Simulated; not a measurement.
# C₃H₅F₃: a spread of methods and bases, part 2 of 2

Gaussian basis; the settings change from run to run. Earlier steps stand in the parts before.

### 7 BLYP/aug-pcseg-2

This run has charge +1, multiplicity 2, D4 dispersion, relativity set to none, the search for lower states set to light.

File in.yaml:

```yaml
crystal:
  periodic: [false, false, false]
  atoms:
    - {symbol: C, position_ang: [-0.101428, 1.165709, -0.532037]}
    - {symbol: C, position_ang: [0.121699, -0.321255, -0.508343]}
    - {symbol: F, position_ang: [1.396389, -0.619213, -0.957788]}
    - {symbol: C, position_ang: [-0.010770, -0.936572, 0.872519]}
    - {symbol: F, position_ang: [-1.308095, -0.862011, 1.263832]}
    - {symbol: F, position_ang: [0.731552, -0.261990, 1.779066]}
    - {symbol: H, position_ang: [0.626260, 1.670678, 0.103384]}
    - {symbol: H, position_ang: [-0.002020, 1.536329, -1.552557]}
    - {symbol: H, position_ang: [-1.105318, 1.398103, -0.172370]}
    - {symbol: H, position_ang: [-0.586169, -0.841915, -1.162616]}
    - {symbol: H, position_ang: [0.303302, -1.984862, 0.887409]}
basis:
  gaussian: {orbitals: aug-pcseg-2}
total_charge: 1
magnetization: {spin_polarized: true, initial_magnetization: 1}
hamiltonian: {xc: {name: BLYP}, dispersion: d4, pseudopotentials: {relativity: none}}
scf: {lower_state_search: light}
```

Started as:

```console
> dft run in.yaml --threads 4 --pin off --events-out ev --progress --plain --max-ram 10444MiB
```

What it wrote:

```text
Functional definition: BLYP
  name "BLYP"
  cite "Becke, Phys. Rev. A 38, 3098 (1988) doi:10.1103/PhysRevA.38.3098"
  cite "Lee, Yang & Parr, Phys. Rev. B 37, 785 (1988) doi:10.1103/PhysRevB.37.785"
  parameter beta = 0.0042
  parameter a = 0.04918
  parameter b = 0.132
  parameter c = 0.2533
  parameter d = 0.349
  exchange = b88_x(beta = beta)
  correlation = lyp_c(a = a, b = b, c = c, d = d)
1506 factors; their error is unknown
mean field evaluation 1: about -11319.9455 eV, gradient 6.1e1 eV
mean field evaluation 2: about -11299.5648 eV, gradient 8.2e1 eV
mean field evaluation 4: about -11331.8087 eV, gradient 2.5e1 eV
mean field evaluation 8: about -11334.8923 eV, gradient 2.1e0 eV
mean field evaluation 16: about -11334.8329 eV, gradient 2.5e-2 eV
mean field evaluation 32: about -11333.1355 eV, gradient 1.4e1 eV
mean field -11334.83290574 eV, -416.5474262603 hartree, gradient 2.0e-5 eV, S^2 0.750926; 6 other end points of the search recorded, 0 dependent functions left out
reference -11334.83327364 eV, -416.5474397802 hartree; 25, 24 occupied and 366, 367 virtual orbitals, 1506 factors
Total energy: -11335.18530927 eV, -416.5603768512 hartree
```

It took 35 s on 4 threads of Arm Neoverse V1, shared host; peak memory 1.4 GiB.

⟨S²⟩ 0.751.

### 8 PBE0-DH/6-31G

Options: high accuracy.

in.yaml: that of step 7 with these lines changed.

```diff
@@ -15,6 +15,5 @@
 basis:
-  gaussian: {orbitals: aug-pcseg-2}
-total_charge: 1
-magnetization: {spin_polarized: true, initial_magnetization: 1}
-hamiltonian: {xc: {name: BLYP}, dispersion: d4, pseudopotentials: {relativity: none}}
-scf: {lower_state_search: light}
+  gaussian: {orbitals: 6-31G}
+hamiltonian: {xc: {name: PBE0-DH}}
+accuracy: high
+output: {forces: true}
```

The command is unchanged.

What it wrote, shortened:

```text
Functional definition: PBE0-DH
  name "PBE0-DH"
  cite "Brémond & Adamo, J. Chem. Phys. 135, 024106 (2011) doi:10.1063/1.3604569"
  cite "Perdew, Burke & Ernzerhof, Phys. Rev. Lett. 77, 3865 (1996) doi:10.1103/PhysRevLett.77.3865"
[...]
1645 factors; integrals over basis functions are off by at most 3.4e-9 eV
[...]
mean field -11323.55974289 eV, -416.1331451666 hartree, gradient 6.8e-8 eV, S^2 0.000000; 0 other end points of the search recorded, 0 dependent functions left out
6 core orbitals not correlated: weight in the atoms' cores, before any rotation towards them, 1.000 or more for the frozen orbitals, at most 0.000 for the correlated occupied ones
reference -11323.55974384 eV, -416.1331452018 hartree; 19, 19 occupied and 39, 39 virtual orbitals, 1645 factors
second order -21.23473328 eV of doubles, -0.00000000 eV of singles
[...]
Atom 1 at     0.121699    -0.321255    -0.508343 Å, force    -1.578960     0.076943     0.489689 eV/Å
Atom 2 at     1.396389    -0.619213    -0.957788 Å, force     1.513136    -0.325717    -0.478743 eV/Å
Atom 3 at    -0.010770    -0.936572     0.872519 Å, force     0.805331    -1.271368    -1.664589 eV/Å
Atom 4 at    -1.308095    -0.862011     1.263832 Å, force    -1.812871     0.121952     0.410689 eV/Å
Atom 5 at     0.731552    -0.261990     1.779066 Å, force     1.112023     1.011176     1.193734 eV/Å
Atom 6 at     0.626260     1.670678     0.103384 Å, force    -0.026913    -0.037769    -0.029817 eV/Å
Atom 7 at    -0.002020     1.536329    -1.552557 Å, force     0.011707     0.008356     0.055811 eV/Å
Atom 8 at    -1.105318     1.398103    -0.172370 Å, force     0.055526     0.008273    -0.009529 eV/Å
Atom 9 at    -0.586169    -0.841915    -1.162616 Å, force     0.041827     0.104049     0.092202 eV/Å
Atom 10 at     0.303302    -1.984862     0.887409 Å, force    -0.046406     0.208678    -0.064980 eV/Å
Dipole moment:    -0.228169    -0.034002    -0.270811 e Å
```

It took 7.5 s on 4 threads of Arm Neoverse V1, shared host.

Largest force 2.244 eV/Å, dipole 1.71 D.

### 9 B2PLYP/6-31G*

in.yaml: that of step 8 with these lines changed.

```diff
@@ -15,5 +15,4 @@
 basis:
-  gaussian: {orbitals: 6-31G}
-hamiltonian: {xc: {name: PBE0-DH}}
-accuracy: high
+  gaussian: {orbitals: "6-31G*"}
+hamiltonian: {xc: {name: B2PLYP}}
 output: {forces: true}
```

The command is unchanged.

What it wrote, shortened:

```text
Functional definition: B2PLYP
  name "B2PLYP"
  cite "Grimme, J. Chem. Phys. 124, 034108 (2006) doi:10.1063/1.2148954"
  cite "Becke, Phys. Rev. A 38, 3098 (1988) doi:10.1103/PhysRevA.38.3098"
  cite "Lee, Yang & Parr, Phys. Rev. B 37, 785 (1988) doi:10.1103/PhysRevB.37.785"
[...]
972 factors; integrals over basis functions are off by at most 1.2e-3 eV
[...]
mean field -11324.81260818 eV, -416.1791871171 hartree, gradient 3.0e-6 eV, S^2 0.000000; 0 other end points of the search recorded, 0 dependent functions left out
6 core orbitals not correlated: weight in the atoms' cores, before any rotation towards them, 1.000 or more for the frozen orbitals, at most 0.000 for the correlated occupied ones
reference -11324.81270745 eV, -416.1791907652 hartree; 19, 19 occupied and 75, 75 virtual orbitals, 972 factors
second order -29.50070238 eV of doubles, -0.00000000 eV of singles
[...]
Atom 1 at     0.121699    -0.321255    -0.508343 Å, force    -0.361160    -0.207314     0.036671 eV/Å
Atom 2 at     1.396389    -0.619213    -0.957788 Å, force     0.439934    -0.051435    -0.102747 eV/Å
Atom 3 at    -0.010770    -0.936572     0.872519 Å, force     0.201308    -0.418741    -0.268731 eV/Å
Atom 4 at    -1.308095    -0.862011     1.263832 Å, force    -0.526560     0.051997     0.081490 eV/Å
Atom 5 at     0.731552    -0.261990     1.779066 Å, force     0.337481     0.312947     0.278377 eV/Å
Atom 6 at     0.626260     1.670678     0.103384 Å, force     0.029293    -0.012658     0.019968 eV/Å
Atom 7 at    -0.002020     1.536329    -1.552557 Å, force     0.018303     0.031782    -0.033719 eV/Å
Atom 8 at    -1.105318     1.398103    -0.172370 Å, force    -0.028115     0.011003     0.023741 eV/Å
Atom 9 at    -0.586169    -0.841915    -1.162616 Å, force    -0.037295     0.035327     0.011665 eV/Å
Atom 10 at     0.303302    -1.984862     0.887409 Å, force    -0.003237     0.029973    -0.037581 eV/Å
Dipole moment:    -0.181407    -0.017098    -0.203274 e Å
```

Run time: 4 s. Hardware: 4 threads of Arm Neoverse V1, shared host.

Largest force 0.538 eV/Å, dipole 1.31 D.

### 10 wB97X/cc-pVDZ

Options: density fitting with def2-universal-jkfit, the search for lower states set to light.

in.yaml: that of step 9 with these lines changed.

```diff
@@ -15,4 +15,5 @@
 basis:
-  gaussian: {orbitals: "6-31G*"}
-hamiltonian: {xc: {name: B2PLYP}}
+  gaussian: {orbitals: cc-pVDZ, fitting: {mean_field: def2-universal-jkfit}}
+hamiltonian: {xc: {name: wB97X}}
+scf: {lower_state_search: light}
 output: {forces: true}
```

Same command.

What it wrote, shortened:

```text
Functional definition: wB97X
  name "wB97X"
  cite "Chai & Head-Gordon, J. Chem. Phys. 128, 084106 (2008) doi:10.1063/1.2834918"
  cite "Becke, J. Chem. Phys. 107, 8554 (1997) doi:10.1063/1.475007"
[...]
  # The coefficients of nought are those of the uniform gas.
[...]
      + exact_x_lr(omega)
[...]
      + integral(e_c_pw_opposite_spin*poly(b97_u_opposite, 1, cos1, cos2, cos3, cos4))
546 factors; integrals over basis functions are off by at most 2.4e-1 eV
546 factors; integrals over basis functions are off by at most 3.2e-7 eV
[...]
mean field -11341.15754376 eV, -416.7798524203 hartree, gradient 3.3e-5 eV, S^2 0.000000; 0 other end points of the search recorded, 0 dependent functions left out
[...]
reference -11341.15752134 eV, -416.7798515966 hartree; 25, 25 occupied and 84, 84 virtual orbitals, 546 factors
Total energy: -11341.15752134 eV, -416.7798515966 hartree
[...]
Atom 1 at     0.121699    -0.321255    -0.508343 Å, force    -0.029391    -0.007536     0.175947 eV/Å
Atom 2 at     1.396389    -0.619213    -0.957788 Å, force     0.281054    -0.042093    -0.079610 eV/Å
Atom 3 at    -0.010770    -0.936572     0.872519 Å, force     0.038512    -0.000870    -0.208459 eV/Å
Atom 4 at    -1.308095    -0.862011     1.263832 Å, force    -0.330271     0.057121     0.062690 eV/Å
Atom 5 at     0.731552    -0.261990     1.779066 Å, force     0.187789     0.227132     0.184972 eV/Å
Atom 6 at     0.626260     1.670678     0.103384 Å, force     0.206306     0.099734     0.195758 eV/Å
Atom 7 at    -0.002020     1.536329    -1.552557 Å, force     0.033713     0.106578    -0.267141 eV/Å
Atom 8 at    -1.105318     1.398103    -0.172370 Å, force    -0.258862     0.040178     0.116641 eV/Å
Atom 9 at    -0.586169    -0.841915    -1.162616 Å, force    -0.204803    -0.112162    -0.138339 eV/Å
Atom 10 at     0.303302    -1.984862     0.887409 Å, force     0.089860    -0.260482    -0.025990 eV/Å
Dipole moment:    -0.187380    -0.021740    -0.215698 e Å
```

Run time: 3.2 s. Hardware: 4 threads of Arm Neoverse V1, shared host.

Largest force 0.348 eV/Å, dipole 1.38 D.

### 11 The runs in one table

| level | charge | multiplicity | geometry | functions | energy (eV) | time |
| --- | --- | --- | --- | --- | --- | --- |
| r2SCAN0/def2-TZVPD | 0 | 1 | shaken | 276 | -11334.727 | 7.5 s |
| revPBE0/pcseg-2 | 0 | 1 | shaken | 250 | -11342.467 | 7.5 s |
| wB97/def2-TZVPP | 0 | 1 | shaken | 256 | -11343.237 | 25 s |
| PBE-QIDH/aug-cc-pVTZ | 0 | 3 | relaxed | 391 | -11326.004 | 3.7 min |
| PBEsol/aug-pcseg-2 | 0 | 1 | relaxed | 391 | -11298.723 | 6 s |
| BLYP/aug-pcseg-2 | 1 | 2 | relaxed | 391 | -11335.185 | 35 s |
| PBE0-DH/6-31G | 0 | 1 | relaxed | 64 | -11326.214 | 7.5 s |
| B2PLYP/6-31G* | 0 | 1 | relaxed | 100 | -11332.778 | 4 s |
| wB97X/cc-pVDZ | 0 | 1 | relaxed | 109 | -11341.158 | 3.2 s |

### 12 Results

What follows sums up all 2 parts.

| quantity | value |
| --- | --- |
| runs | 9 |
| quickest | wB97X/cc-pVDZ, 3.2 s |
| slowest | PBE-QIDH/aug-cc-pVTZ, 3.7 min |
| spread of total energies, same state and geometry | 42.4 eV |
| dipole, same state and geometry | 1.31 to 1.71 D |

Run time spans a factor of 71, from wB97X/cc-pVDZ to PBE-QIDH/aug-cc-pVTZ. The jobs differ in tasks and options as well as level. Total energies at one charge and spin differ by 42 eV between levels, so only differences within one level mean anything. At the PBE0-D4/def2-TZVP geometry and in the same state, the sound runs without point charges leave forces up to 2.24 eV/Å (PBE0-DH/6-31G), against 5.5 eV/Å where the atoms were moved. At that geometry and state the dipole changes by 30 % between the lowest and highest value.
